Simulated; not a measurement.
# Computed properties of Si3N4

Si3N4:
```
CELL_PARAMETERS angstrom
      7.75224     0.00000     0.00000
     -3.87612     6.71364     0.00000
      0.00000     0.00000     5.61926
ATOMIC_POSITIONS crystal
  Si 0.08204 0.56957 0.19631
  Si 0.43043 0.51247 0.19631
  Si 0.48753 0.91796 0.19631
  Si 0.56957 0.08204 0.69631
  Si 0.51247 0.43043 0.69631
  Si 0.91796 0.48753 0.69631
  Si 0.91371 0.16715 0.98849
  Si 0.83285 0.74656 0.98849
  Si 0.25344 0.08629 0.98849
  Si 0.16715 0.91371 0.48849
  Si 0.74656 0.83285 0.48849
  Si 0.08629 0.25344 0.48849
  N  0.34467 0.39021 0.46903
  N  0.60979 0.95445 0.46903
  N  0.04555 0.65533 0.46903
  N  0.39021 0.34467 0.96903
  N  0.95445 0.60979 0.96903
  N  0.65533 0.04555 0.96903
  N  0.00000 0.00000 0.98915
  N  0.00000 0.00000 0.48915
  N  0.99658 0.31481 0.73493
  N  0.68519 0.68177 0.73493
  N  0.31823 0.00342 0.73493
  N  0.31481 0.99658 0.23493
  N  0.68177 0.68519 0.23493
  N  0.00342 0.31823 0.23493
  N  0.66667 0.33333 0.64074
  N  0.33333 0.66667 0.14074
```

Space group P31c (No. 159); conventional cell a = b = 7.752 Å, c = 5.619 Å, α = β = 90.00°, γ = 120.00°.

Method: r²SCAN (plane waves, PAW). Geometry: relaxed at this level of theory. Other levels are named where they apply.

Cell and energy:

| Quantity | Result |
|---|---|
| Volume per atom | 10.44 Å³ |
| Density | 3.19 g/cm³ |
| Formation energy from the elements (no fitted shifts) | -1.27 eV/atom |

Electronic structure:

| Quantity | Value |
|---|---|
| Band gap | 5.34 eV (indirect) |
| Valence-band maximum | at K |
| Conduction-band minimum | at Γ |
| Smallest direct gap on the standard path | 5.40 eV |
| Electron effective mass, band 1 of 2 at the edge | 1.1 along x, 0.79 along z (mₑ) |
| Electron effective mass, band 2 of 2 at the edge | 0.45 along x, 0.79 along z (mₑ) |
| Hole effective mass | 0.48, 27, 27 mₑ (principal values) |
| HSE06 gap on the r²SCAN cell | 6.13 eV |

Mechanics:

| Property | Value |
|---|---|
| Bulk modulus (Birch–Murnaghan fit) | 239 GPa |
| Pressure derivative B′ | 3.3 |
| Elastic constants (relaxed ions, GPa) | C11 = 436, C12 = 148, C13 = 130, C14 = 0.0, C33 = 476, C44 = 137 |
| Mechanical stability | stable (all eigenvalues of C positive) |
| Hill bulk and shear moduli | 240 and 145 GPa |
| Young's modulus | 362 GPa |
| Poisson's ratio | 0.25 |
| Debye temperature from the elastic constants | 1020 K |
| Piezoelectric stress constants (proper, relaxed ions, C/m²) | e11 = -0.06, e12 = e26 = 0.06, e15 = e24 = -0.05, e33 = 0.16 |

Charges:

| Item | Result |
|---|---|
| Bader charges | Si +3.20 to +3.21, N -2.41 to -2.40 e |

Measured values beside these (the calculation is for a static lattice, so differences also hold thermal and zero-point effects unless the basis says static lattice):

| quantity | measured | r²SCAN | basis and source |
|---|---|---|---|
| gap (eV) | 5.00 | 5.34; HSE06 6.13 | temperature not stated; as given in Prashant Singh, Manoj K Harbola, Duane D Johnson, Journal of Physics Condensed Matter (2017), arXiv:1704.06245 |

The workflow started from a Materials Project entry (that database holds measured and hypothetical structures alike); the Crystallography Open Database files this formula in space group No. 159, but the cells were not matched. It is not the phase usual at ambient conditions (space group No. 176). Symmetry was held in the r²SCAN relaxation; its stability against distortions is not shown here. Signs of piezoelectric constants follow the polarity of the cell as given. The references are the lowest solids computed at this level, not always the standard phases (solids in place of the gases).

Potentials: the earlier of the program's two PAW sets. The files were generated under PBE; for other functionals the program regenerates the frozen cores, and for LDA and PBEsol the local potential too.
